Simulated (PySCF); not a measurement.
# H2S (hydrogen sulfide) at CISD/SBKJC (core potential)

Aim: the energy change on altering one bond length of H2S (hydrogen sulfide) at CISD/SBKJC (core potential), from 2 runs. 

The results are computed with PySCF 2.14.0.

8 further runs of the same task are left out: 8 set aside as unsound or not needed.

**What is known from experiment.**

For the gas, Raman spectroscopy puts the symmetric stretch ν₁ at 2602 cm⁻¹ at room temperature, in a natural fluid inclusion that also holds CH₄, CO₂ and N₂ [3]. Infrared absorption of H₂S diluted in SF₆ has its characteristic peak at 2625 cm⁻¹ [2]. The first is assigned to ν₁ but lies roughly 10 cm⁻¹ below the value of the isolated molecule, as expected for a dense gas mixture. The second is a maximum within the rotational structure, not a band origin, and does not separate the symmetric from the antisymmetric stretch.

In ice at 10 K, H₂S formed from SO₂ and H atoms absorbs at 2559 cm⁻¹ [1]. A small band at 1860 cm⁻¹ in the deuterium experiment is assigned to the D–S stretch of solid D₂S [1]. Both belong to molecules with neighbours, which lower the stretching frequency, so the gas values suit a free-molecule calculation better. Harmonic S–H frequencies should be expected roughly 4% above the measured fundamentals.

Photofragment excitation of jet-cooled H₂S in argon gives a single rovibronic line, 0₀₀–1₁₀ (upper–lower), at 71877.7 cm⁻¹, and a feature dominated by 1₁₀–0₀₀ at 71916.5 cm⁻¹ [4]. The rotationless band origin lies between them. These lines test energy differences between specific levels, not a vertical excitation energy.

Sources

[1] "Chemical pathways of SO2 with hydrogen atoms on interstellar ice analogues" (2024, arXiv:2411.09129)
[2] "Electrochemical and Infrared Absorption Spectroscopy Detection of SF6 Decomposition Products" (2017, doi:10.3390/s17112627)
[3] "Phase transitions in natural C-O-H-N-S fluid inclusions - implications for gas mixtures and the behavior of solid H2S at low temperatures" (2021, doi:10.1038/s41467-021-27269-6)
[4] "Rotational and nuclear-spin level dependent photodissociation dynamics of H2S" (2021, doi:10.1038/s41467-021-24782-6)

This is context; the session makes no direct comparison.

## 1. The system as given

H2S: 3 atoms, total charge 0, spin state singlet. As SMILES, `S`. The shape is that of a PBE0-D4/def2-TZVP optimisation.

Bond lengths: S1–H2 1.341 Å, S1–H3 1.341 Å. Angles: H2–S1–H3 92.3°.

## 2. A single-point energy at CISD/SBKJC (core potential)

Contents of input.py:

```python
from pyscf import gto, scf, ci

mol = gto.M(
    atom='''
S      0.936359    -0.530257     0.460904
H      0.185004     1.885380     0.306892
H     -1.121363    -1.355123    -0.767796
''',
    ecp={'S': 'sbkjc'},
    verbose=4,
    basis='sbkjc',
    max_memory=1860,
    unit='bohr',
)

mf = scf.RHF(mol)
mf.conv_tol = 1e-10
mf.kernel()
if not mf.converged:
    mf = mf.newton().run(mf.mo_coeff, mf.mo_occ)

cisd = ci.CISD(mf)
cisd.kernel()
e_final = cisd.e_tot
print('Final energy', e_final)
```

Launch:

```
$ OMP_NUM_THREADS=1 python input.py
```

Output:

```text
PySCF version 2.14.0

[INPUT] num. atoms = 3
[INPUT] num. electrons = 8
[INPUT] charge = 0
[INPUT] spin (= nelec alpha-beta = 2S) = 0
[INPUT] symmetry False subgroup None
[INPUT] Mole.unit = bohr
[INPUT] Symbol           X                Y                Z      unit          X                Y                Z       unit  Magmom
[INPUT]  1 S      0.495499844040  -0.280599920331   0.243899893222 AA    0.936359000000  -0.530257000000   0.460904000000 Bohr   0.0
[INPUT]  2 H      0.097899900729   0.997700129924   0.162400252614 AA    0.185004000000   1.885380000000   0.306892000000 Bohr   0.0
[INPUT]  3 H     -0.593399744769  -0.717100209594  -0.406300145836 AA   -1.121363000000  -1.355123000000  -0.767796000000 Bohr   0.0

nuclear repulsion = 5.00813214455778
number of shells = 8
number of NR pGTOs = 22
number of NR cGTOs = 12
basis = sbkjc
ecp = {'S': 'sbkjc'}

******** <class 'pyscf.scf.hf.RHF'> ********
method = RHF
initial guess = minao
damping factor = 0
level_shift factor = 0
DIIS = <class 'pyscf.scf.diis.CDIIS'>
diis_start_cycle = 1
diis_space = 8
diis_damp = 0
SCF conv_tol = 1e-10
SCF conv_tol_grad = None
SCF max_cycles = 50
direct_scf = True
direct_scf_tol = 1e-13
Set gradient conv threshold to 1e-05
Initial guess from minao.
init E= -10.3565668311577
  HOMO = -0.170438616023194  LUMO = 0.195603176681145  gap/eV = 9.96050
cycle= 1 E= -11.0407624711553  delta_E= -0.684  |g|= 0.136  |ddm|= 2.07
  HOMO = -0.401319278267087  LUMO = 0.165061695264779  gap/eV = 15.41201
cycle= 2 E= -11.0503709734369  delta_E= -0.00961  |g|= 0.0216  |ddm|= 0.252
  HOMO = -0.386582821697448  LUMO = 0.180422732421812  gap/eV = 15.42901
cycle= 3 E= -11.0506581771427  delta_E= -0.000287  |g|= 0.00454  |ddm|= 0.0523
  HOMO = -0.389610341738097  LUMO = 0.1795819060636  gap/eV = 15.48851
cycle= 4 E= -11.0506715859687  delta_E= -1.34e-05  |g|= 0.00127  |ddm|= 0.0108
  HOMO = -0.389366323326639  LUMO = 0.179881776260138  gap/eV = 15.49003
cycle= 5 E= -11.0506729035436  delta_E= -1.32e-06  |g|= 0.000138  |ddm|= 0.0039
  HOMO = -0.389387337743552  LUMO = 0.179889846102551  gap/eV = 15.49082
cycle= 6 E= -11.0506729190827  delta_E= -1.55e-08  |g|= 1.3e-05  |ddm|= 0.00058
  HOMO = -0.389385853777822  LUMO = 0.179888644934026  gap/eV = 15.49075
cycle= 7 E= -11.0506729192009  delta_E= -1.18e-10  |g|= 9.85e-07  |ddm|= 4.89e-05
  HOMO = -0.389385854350055  LUMO = 0.179888823834301  gap/eV = 15.49075
cycle= 8 E= -11.0506729192018  delta_E= -8.67e-13  |g|= 2.05e-07  |ddm|= 4.36e-06
  HOMO = -0.389385855807455  LUMO = 0.179888763728035  gap/eV = 15.49075
Extra cycle  E= -11.0506729192018  delta_E= -1.42e-14  |g|= 6.25e-08  |ddm|= 4.51e-07
converged SCF energy = -11.0506729192018

******** <class 'pyscf.ci.cisd.RCISD'> ********
CISD nocc = 4, nmo = 12
max_cycle = 50
direct = 0
conv_tol = 1e-09
max_cycle = 50
max_space = 12
lindep = 0
nroots = 1
Init t2, MP2 energy = -0.0491232042405608
RCISD converged
E(RCISD) = -11.11274624432788  E_corr = -0.0620733251260821
Final energy -11.11274624432788
```

It took 0.79 s on 1 thread of Arm Neoverse V1, shared host; peak memory 0.12 GiB.

## 3. The distorted shape at the same level

Contents of job.py:

```python
from pyscf import gto, scf, ci

mol = gto.Mole()
mol.atom = '''
S      1.965221    -0.117824     1.075254
H      1.213866     2.297812     0.921241
H     -1.121363    -1.355123    -0.767796
'''
mol.max_memory = 1860
mol.ecp = {'S': 'sbkjc'}
mol.basis = 'sbkjc'
mol.verbose = 3
mol.unit = 'bohr'
mol.charge = 0
mol.build()

hf = scf.RHF(mol)
hf.conv_tol = 1e-10
hf.kernel()
if not hf.converged:
    hf = hf.newton().run(hf.mo_coeff, hf.mo_occ)

cisd = ci.CISD(hf)
cisd.kernel()
e_final = cisd.e_tot
print('Final energy', e_final)
```

Launch:

```
$ OMP_NUM_THREADS=1 python job.py
```

Output:

```text
converged SCF energy = -10.9696245515029
E(RCISD) = -11.05612936212533  E_corr = -0.08650481062243576
Final energy -11.056129362125326
```

Run time: 0.64 s. Hardware: 1 thread of Arm Neoverse V1, shared host; peak memory 0.12 GiB.

## 4. Results

At CISD/SBKJC (core potential):

| quantity | value |
| --- | --- |
| first shape: total energy | -11.11275 Eh |
| first shape: dipole moment (Hartree–Fock density) | 2.06 D |
| first shape: HOMO energy (Hartree–Fock orbitals) | -10.60 eV |
| first shape: LUMO energy (Hartree–Fock orbitals) | 4.90 eV |
| first shape: HOMO–LUMO gap (Hartree–Fock orbitals) | 15.49 eV |
| first shape: correlation energy | -62.1 mEh |
| distorted shape: total energy | -11.05613 Eh |
| distorted shape: dipole moment (Hartree–Fock density) | 1.83 D |
| distorted shape: HOMO energy (Hartree–Fock orbitals) | -10.65 eV |
| distorted shape: LUMO energy (Hartree–Fock orbitals) | 0.53 eV |
| distorted shape: HOMO–LUMO gap (Hartree–Fock orbitals) | 11.18 eV |
| distorted shape: correlation energy | -86.5 mEh |
| energy change with the S1–H3 bond stretched from 1.341 to 2.012 Å | 1.541 eV |

In words: With the S1–H3 bond stretched from 1.341 to 2.012 Å the energy rises by 1.54 eV (36 kcal/mol). The first shape isn't relaxed at this level, so the change isn't measured from a minimum. Mulliken charges (distorted shape) of the mean-field density run from -0.13 on S1 to +0.10 on H3.
